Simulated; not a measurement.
**Bulk modulus B0 of hcp Co: levels of theory against measurement**

Reference value: 193 GPa (measured, zero-point energy and finite temperature contributions removed, our sources range from 193 to 198; as tabulated in doi:10.1021/acs.jctc.3c00612).

```json
[
 {"level (code)": "LDA", "value (GPa)": "273", "cell (Å³/atom)": "10.01", "error (%)": "+41"},
 {"level (code)": "PBE", "value (GPa)": "215", "cell (Å³/atom)": "10.86", "error (%)": "+11.4"},
 {"level (code)": "rVV10", "value (GPa)": "211", "cell (Å³/atom)": "11.02", "error (%)": "+9.3"},
 {"level (code)": "r²SCAN+rVV10", "value (GPa)": "230", "cell (Å³/atom)": "10.53", "error (%)": "+19.2"}
]
```

Of the ranked levels rVV10 (+9.3 %) comes nearest. Among them LDA (+41 %) misses by most. Within 15 %: PBE, rVV10. All 4 levels lie above the reference. A very large miss is first of all the level's own, though another phase or state, or a fault of the measured value, is possible (LDA).

Spin-polarised runs: LDA (parallel moments), PBE (parallel moments), rVV10 (parallel moments), r²SCAN+rVV10 (parallel moments). Each level is taken at its own relaxed cell. Cutoffs differ between the levels. The program's density-functional and Hartree–Fock values are scalar-relativistic unless marked +SOC, with PAW data made under PBE.

Differences are worked out from the printed values.

The program is a quantum-chemistry and plane-wave code.
